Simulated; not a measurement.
# SiN+ (triplet): from Hartree-Fock to the top rungs at distance Si1–N2 = 2.177 Å, 6-31G, part 2 of 2

Gaussian basis; 6-31G, core rule «outside noble gas», up to 6 orbitals frozen. Earlier steps stand in the parts before.

## (11) CCSDTQ on UHF

Contents of in.yaml:

```yaml
crystal:
  periodic: [false, false, false]
  atoms:
    - {symbol: Si, position_ang: [0.000000, 0.000000, 0.000000]}
    - {symbol: N, position_ang: [0.000000, 0.000000, 2.177000]}
basis:
  gaussian: {orbitals: 6-31G}
total_charge: 1
magnetization: {spin_polarized: true, initial_magnetization: 2}
correlation: {method: ccsdtq, electrons: outside_noble_gas}
```

Run with:

```
> dft run in.yaml --threads 1 --pin off --events-out ev --progress --plain --max-ram 2393MiB
```

What it wrote, shortened:

```text
Functional definition: HF
  name "HF"
  cite "Fock, Z. Phys. 61, 126 (1930) doi:10.1007/BF01340294"
  parent pbe
[...]
455 factors; integrals over basis functions are off by at most 5.0e-8 eV
[...]
mean field -9331.57962414 eV, -342.9292260154 hartree, gradient 4.2e-6 eV, S^2 2.955182; 15 other end points of the search recorded, 0 dependent functions left out
determinant -9331.57962414 eV, -342.9292260154 hartree, with singles and doubles -9333.75416049 eV, -343.0091387522 hartree
determinant -9331.23021964 eV, -342.9163856369 hartree, with singles and doubles -9334.18117030 eV, -343.0248310731 hartree
determinant -9329.80490685 eV, -342.8640063579 hartree, with singles and doubles -9333.09558746 eV, -342.9849366399 hartree
determinant -9329.45744763 eV, -342.8512374671 hartree, with singles and doubles -9332.05017216 eV, -342.9465183363 hartree
determinant -9329.41969035 eV, -342.8498499124 hartree, with singles and doubles -9332.13843472 eV, -342.9497619253 hartree
determinant -9331.57962414 eV, -342.9292260154 hartree, with singles and doubles -9333.81977262 eV, -343.0115499534 hartree
determinant -9331.23021964 eV, -342.9163856369 hartree, with singles and doubles -9334.19875899 eV, -343.0254774458 hartree
6 core orbitals not correlated: weight in the atoms' cores, before any rotation towards them, 1.000 or more for the frozen orbitals, at most 0.000 for the correlated occupied ones
reference -9331.23021964 eV, -342.9163856369 hartree; 5, 3 occupied and 11, 13 virtual orbitals, 455 factors
second order -1.84472258 eV of doubles, -0.00000000 eV of singles
cycle   1  -2.27212588 eV  change   -4.3e-1 eV  update   9.1e-2
[...]
cycle  31  -3.08196669 eV  change   -2.0e-7 eV  update   1.6e-7
Total energy: -9334.31218633 eV, -343.0296458236 hartree
```

Run time: 26 s. Hardware: 1 thread of Arm Neoverse V1, shared host.

From the report: ⟨S²⟩ of the determinant 2.426 (pure triplet: 2.00); correlation -3.0820 eV; T1 0.084; largest double amplitude 0.16.

## (12) CASSCF and MRCISD+Q, 4 electrons in 4 orbitals

Contents of in.yaml:

```yaml
crystal:
  periodic: [false, false, false]
  atoms:
    - {symbol: Si, position_ang: [0.000000, 0.000000, 0.000000]}
    - {symbol: N, position_ang: [0.000000, 0.000000, 2.177000]}
basis:
  gaussian: {orbitals: 6-31G}
total_charge: 1
magnetization: {spin_polarized: false, initial_magnetization: 2}
correlation: {method: fic_mrcisd_q, electrons: outside_noble_gas, active_space: {window: {electrons: 4, orbitals: 4}}}
```

Same command.

What it wrote, shortened:

```text
Functional definition: HF
  name "HF"
  cite "Fock, Z. Phys. 61, 126 (1930) doi:10.1007/BF01340294"
  parent pbe
[...]
272 factors; integrals over basis functions are off by at most 1.6e-4 eV
[...]
mean field -9330.70011588 eV, -342.8969046829 hartree, gradient 1.7e-6 eV, S^2 2.000000; 10 other end points of the search recorded, 0 dependent functions left out
reference -9330.70011588 eV, -342.8969046829 hartree; 11, 9 occupied and 11, 13 virtual orbitals, 272 factors
state -9331.88401197 eV, -342.9404120615 hartree
contracted CI cycle   1: correlation 0.00000000 eV, 0.0000000000 hartree, residual 1.03e1 eV
contracted CI cycle   2: correlation -2.06432271 eV, -0.0758624605 hartree, residual 2.40e0 eV
contracted CI cycle   3: correlation -2.20464030 eV, -0.0810190366 hartree, residual 7.53e-1 eV
contracted CI cycle   4: correlation -2.21962371 eV, -0.0815696668 hartree, residual 2.96e-1 eV
[...]
contracted CI cycle   8: correlation -2.90200812 eV, -0.1066468315 hartree, residual 2.14e-2 eV
contracted CI cycle   9: correlation -2.90202360 eV, -0.1066474003 hartree, residual 8.30e-3 eV
contracted CI cycle  10: correlation -2.90202587 eV, -0.1066474835 hartree, residual 3.44e-3 eV
contracted CI cycle  11: correlation -2.90202624 eV, -0.1066474974 hartree, residual 1.60e-3 eV
contracted CI cycle  12: correlation -2.90202634 eV, -0.1066475008 hartree, residual 8.01e-4 eV
state -9331.08727081 eV, -342.9111323643 hartree; corrected -9334.31011702 eV, -343.0295697779 hartree
state -9331.08727081 eV, -342.9111323643 hartree; corrected -9334.31011702 eV, -343.0295697779 hartree
the orbitals are reached from a further start. From the first start the search ends at -9331.88400466 eV, -342.9404117929 hartree
WARN: the results are in doubt because another end's mean lies 0.797 eV lower, and its corrected mean 0.027 eV higher
Total energy: -9334.31011702 eV, -343.0295697779 hartree
In doubt: another end's mean lies 0.797 eV lower, and its corrected mean 0.027 eV higher
```

Wall time 1.2 s (1 thread of Arm Neoverse V1, shared host).

From the report: 8 determinants; active occupations 1.95, 1.00, 1.00, 0.04. Mind the lines of doubt at the end of the log.

## (13) CASSCF and NEVPT2, 4 electrons in 4 orbitals

in.yaml: that of step 12 with these lines changed.

```diff
@@ -9,2 +9,2 @@
 magnetization: {spin_polarized: false, initial_magnetization: 2}
-correlation: {method: fic_mrcisd_q, electrons: outside_noble_gas, active_space: {window: {electrons: 4, orbitals: 4}}}
+correlation: {method: sc_nevpt2, electrons: outside_noble_gas, active_space: {window: {electrons: 4, orbitals: 4}}}
```

Launched as before.

What it wrote, shortened:

```text
Functional definition: HF
  name "HF"
  cite "Fock, Z. Phys. 61, 126 (1930) doi:10.1007/BF01340294"
  parent pbe
[...]
272 factors; integrals over basis functions are off by at most 1.6e-4 eV
[...]
mean field -9330.70011588 eV, -342.8969046829 hartree, gradient 1.7e-6 eV, S^2 2.000000; 10 other end points of the search recorded, 0 dependent functions left out
reference -9330.70011588 eV, -342.8969046829 hartree; 11, 9 occupied and 11, 13 virtual orbitals, 272 factors
state -9331.88401197 eV, -342.9404120615 hartree
state -9331.88401197 eV, -342.9404120615 hartree; corrected -9333.51408133 eV, -343.0003160057 hartree
state -9331.08727081 eV, -342.9111323643 hartree
state -9331.08727081 eV, -342.9111323643 hartree; corrected -9333.31321351 eV, -342.9929342496 hartree
state -9331.88401197 eV, -342.9404120615 hartree; corrected -9333.51408133 eV, -343.0003160057 hartree
Total energy: -9333.51408133 eV, -343.0003160057 hartree
```

It took 0.63 s on 1 thread of Arm Neoverse V1, shared host.

From the report: 10 determinants; active occupations 1.85, 1.00, 1.00, 0.15.

## (14) CASSCF and MRCISD+Q, 8 electrons in 8 orbitals

Contents of in.yaml:

```yaml
crystal:
  periodic: [false, false, false]
  atoms:
    - {symbol: Si, position_ang: [0.000000, 0.000000, 0.000000]}
    - {symbol: N, position_ang: [0.000000, 0.000000, 2.177000]}
basis:
  gaussian: {orbitals: 6-31G}
total_charge: 1
magnetization: {spin_polarized: false, initial_magnetization: 2}
correlation: {method: fic_mrcisd_q, electrons: outside_noble_gas, active_space: {window: {electrons: 8, orbitals: 8}, shells: [{species: "N", l: s, shell: 2}, {species: "N", l: p, shell: 2}, {species: Si, l: s, shell: 3}, {species: Si, l: p, shell: 3}]}}
```

The command is unchanged.

What it wrote, shortened:

```text
Functional definition: HF
  name "HF"
  cite "Fock, Z. Phys. 61, 126 (1930) doi:10.1007/BF01340294"
  parent pbe
[...]
455 factors; integrals over basis functions are off by at most 5.0e-8 eV
[...]
mean field -9330.70014540 eV, -342.8969057676 hartree, gradient 1.7e-6 eV, S^2 2.000000; 10 other end points of the search recorded, 0 dependent functions left out
reference -9330.70014540 eV, -342.8969057676 hartree; 11, 9 occupied and 11, 13 virtual orbitals, 455 factors
state -9332.97701535 eV, -342.9805791951 hartree
contracted CI cycle   1: correlation 0.00000000 eV, 0.0000000000 hartree, residual 9.06e0 eV
contracted CI cycle   2: correlation -1.23739800 eV, -0.0454735379 hartree, residual 1.82e0 eV
contracted CI cycle   3: correlation -1.28783257 eV, -0.0473269740 hartree, residual 3.98e-1 eV
contracted CI cycle   4: correlation -1.29039370 eV, -0.0474210940 hartree, residual 9.48e-2 eV
contracted CI cycle   5: correlation -1.29053101 eV, -0.0474261400 hartree, residual 2.35e-2 eV
contracted CI cycle   6: correlation -1.29053937 eV, -0.0474264470 hartree, residual 5.77e-3 eV
contracted CI cycle   7: correlation -1.29053992 eV, -0.0474264672 hartree, residual 1.36e-3 eV
state -9332.97701535 eV, -342.9805791951 hartree; corrected -9334.29812824 eV, -343.0291291982 hartree
Total energy: -9334.29812824 eV, -343.0291291982 hartree
Checks for a lower state left out: starts, orbital_swaps
```

Run time: 3 s. Hardware: 1 thread of Arm Neoverse V1, shared host.

From the report: 1,184 determinants; active occupations 1.99, 1.94, 1.86, 0.99, 0.99, 0.14, 0.05, 0.05.

## (15) CASSCF and NEVPT2, 8 electrons in 8 orbitals

Contents of in.yaml:

```yaml
crystal:
  periodic: [false, false, false]
  atoms:
    - {symbol: Si, position_ang: [0.000000, 0.000000, 0.000000]}
    - {symbol: N, position_ang: [0.000000, 0.000000, 2.177000]}
basis:
  gaussian: {orbitals: 6-31G}
total_charge: 1
magnetization: {spin_polarized: false, initial_magnetization: 2}
correlation: {method: sc_nevpt2, electrons: outside_noble_gas, active_space: {window: {electrons: 8, orbitals: 8}, shells: [{species: "N", l: s, shell: 2}, {species: "N", l: p, shell: 2}, {species: Si, l: s, shell: 3}, {species: Si, l: p, shell: 3}]}}
```

Same command.

What it wrote, shortened:

```text
Functional definition: HF
  name "HF"
  cite "Fock, Z. Phys. 61, 126 (1930) doi:10.1007/BF01340294"
  parent pbe
[...]
455 factors; integrals over basis functions are off by at most 5.0e-8 eV
[...]
mean field -9330.70014540 eV, -342.8969057676 hartree, gradient 1.7e-6 eV, S^2 2.000000; 10 other end points of the search recorded, 0 dependent functions left out
reference -9330.70014540 eV, -342.8969057676 hartree; 11, 9 occupied and 11, 13 virtual orbitals, 455 factors
state -9332.97701535 eV, -342.9805791951 hartree
state -9332.97701535 eV, -342.9805791951 hartree; corrected -9333.98708378 eV, -343.0176985252 hartree
Total energy: -9333.98708378 eV, -343.0176985252 hartree
Checks for a lower state left out: starts, orbital_swaps
```

It took 2.4 s on 1 thread of Arm Neoverse V1, shared host.

From the report: 1,184 determinants; active occupations 1.99, 1.94, 1.86, 0.99, 0.99, 0.14, 0.05, 0.05.

## (16) Full CI

Contents of in.yaml:

```yaml
crystal:
  periodic: [false, false, false]
  atoms:
    - {symbol: Si, position_ang: [0.000000, 0.000000, 0.000000]}
    - {symbol: N, position_ang: [0.000000, 0.000000, 2.177000]}
basis:
  gaussian: {orbitals: 6-31G}
total_charge: 1
magnetization: {spin_polarized: false, initial_magnetization: 2}
correlation: {method: fci, electrons: outside_noble_gas}
```

Launched as before.

What it wrote, shortened:

```text
Functional definition: HF
  name "HF"
  cite "Fock, Z. Phys. 61, 126 (1930) doi:10.1007/BF01340294"
  parent pbe
[...]
455 factors; integrals over basis functions are off by at most 5.0e-8 eV
[...]
mean field -9330.70014540 eV, -342.8969057676 hartree, gradient 1.7e-6 eV, S^2 2.000000; 10 other end points of the search recorded, 0 dependent functions left out
[...]
determinant -9330.70014540 eV, -342.8969057676 hartree, with singles and doubles -9334.17016115 eV, -343.0244264945 hartree
determinant -9329.04943652 eV, -342.8362433353 hartree, with singles and doubles -9333.58759699 eV, -343.0030176565 hartree
unrestricted determinant -9331.57962414 eV, -342.9292260153 hartree, S^2 2.9552
6 core orbitals not correlated: weight in the atoms' cores, before any rotation towards them, 1.000 or more for the frozen orbitals, at most 0.000 for the correlated occupied ones
reference -9330.70014540 eV, -342.8969057676 hartree; 5, 3 occupied and 11, 13 virtual orbitals, 455 factors
state -9334.31154709 eV, -343.0296223320 hartree
Total energy: -9334.31154709 eV, -343.0296223320 hartree
```

Wall time 6.5 s (1 thread of Arm Neoverse V1, shared host).

From the report: 827,648 determinants, symmetry A2.

## (17) Natural occupations

Natural occupations of the FCI state about the gap (report; correlated orbitals 1 to 10): 1.981, 1.926, 1.859, 0.984, 0.984, 0.131, 0.050, 0.050, 0.011, 0.006. The count of effectively unpaired electrons, Σ n²(2 − n)², is 2.17; a single determinant of this spin has 2.

## (18) All levels against the top one

The yardstick is full CI for this spin, exact in this basis with these frozen cores. Rows without a time are mean-field rows or come out of runs for another level: lower rungs of the coupled-cluster runs, CASSCF and MRCISD of the multireference runs, or the Hartree-Fock search. The times of RCCSD(T), UCCSD(T) include forces.

Differences are taken before rounding.

| method | energy from the lowest ROHF (meV) | from FCI (meV) | time |
| --- | --- | --- | --- |
| ROHF | 0.0 | +3611.4 |  |
| RMP2 | -2588.4 | +1023.1 |  |
| UMP2 | -2374.8 | +1236.7 |  |
| CISD | -3267.9 | +343.5 | 0.78 s |
| RCCSD | -3473.6 | +137.9 |  |
| UCCSD | -3498.6 | +112.9 |  |
| RCCSD(T) | -3559.8 | +51.6 | 2 s |
| UCCSD(T) | -3567.4 | +44.0 | 2.2 s |
| BCCD(T) | -3555.6 | +55.9 | 2 s |
| RCCSDT | -3597.9 | +13.5 |  |
| UCCSDT | -3602.7 | +8.7 |  |
| CISDTQ | -3601.4 | +10.0 | 3 s |
| RCCSDT(Q) | -3610.9 | +0.5 | 4.5 s |
| UCCSDT(Q) | -3614.8 | -3.3 | 4.4 s |
| RCCSDTQ | -3611.3 | +0.1 | 24 s |
| UCCSDTQ | -3612.1 | -0.6 | 26 s |
| CASSCF pair | -1183.9 | +2427.5 |  |
| NEVPT2 pair | -2814.0 | +797.5 | 0.63 s |
| CASSCF valence | -2276.9 | +1334.5 |  |
| NEVPT2 valence | -3287.0 | +324.5 | 2.4 s |
| MRCISD valence | -3567.4 | +44.0 |  |
| MRCISD+Q valence | -3598.0 | +13.4 | 3 s |
| FCI | -3611.4 | 0 | 6.5 s |

Among the levels timed on like hardware and quicker than the yardstick, those that no quicker one beats, quickest first: NEVPT2 pair (0.63 s, +797.5 meV); CISD (0.78 s, +343.5 meV); BCCD(T) (2 s, +55.9 meV); RCCSD(T) (2 s, +51.6 meV); UCCSD(T) (2.2 s, +44.0 meV); CISDTQ (3 s, +10.0 meV); UCCSDT(Q) (4.4 s, -3.3 meV); RCCSDT(Q) (4.5 s, +0.5 meV).

Not comparable, so not listed: CASSCF and MRCISD+Q, 4 electrons in 4 orbitals (they don't share determinant, frozen orbitals or solution with the rows shown, or repeat one).

Left out of the table: UHF (another determinant or state than the rows shown).

## (19) Summary of results

The summary covers parts 1 to 2.

| quantity | value |
| --- | --- |
| FCI from the ROHF energy | -3.6114 eV |
| RMP2 from FCI | +1023.1 meV |
| UMP2 from FCI | +1236.7 meV |
| RCCSD from FCI | +137.9 meV |
| RCCSD(T) from FCI | +51.6 meV |
| UCCSD(T) from FCI | +44.0 meV |
| RCCSDT(Q) from FCI | +0.5 meV |
| UCCSDT(Q) from FCI | -3.3 meV |
| NEVPT2 pair from FCI | +797.5 meV |
| NEVPT2 valence from FCI | +324.5 meV |
| MRCISD+Q valence from FCI | +13.4 meV |
| levels within 1 kcal/mol (43 meV) | RCCSDT, UCCSDT, CISDTQ, RCCSDT(Q), UCCSDT(Q), RCCSDTQ, UCCSDTQ, MRCISD+Q valence |
| T1 diagnostic | 0.048 |
| effectively unpaired electrons | 2.17 |

RCCSD(T) lands +51.6 meV from the yardstick (1.4 % of the correlation energy). UCCSDT(Q) falls below full CI: unrestricted runs freeze a spin-polarised core, another one than full CI's, and coupled cluster isn't variational. The occupations are near whole numbers, but T1 = 0.048 shows that the orbitals relax strongly. Of the multireference levels listed MRCISD+Q valence comes nearest in total energy (+13.4 meV), which doesn't show that its space is the better one. Coupled cluster took another determinant than the lowest Hartree-Fock one. These misses are within one basis, not against nature; the frozen cores of restricted and unrestricted runs differ, which can shift their rows.

Levels on UHF freeze UHF's core orbitals, full CI those of ROHF, so the U rows can settle a little off it for that reason alone.

With open shells the CI space here admits some higher excitations, so it is larger than plain CISD.

For cost: RCCSDT(Q) gets within 0.5 meV in 4.5 s, where FCI took 6.5 s; the quickest level in the cost chart, NEVPT2 pair, takes 0.63 s and misses by 797.5 meV.
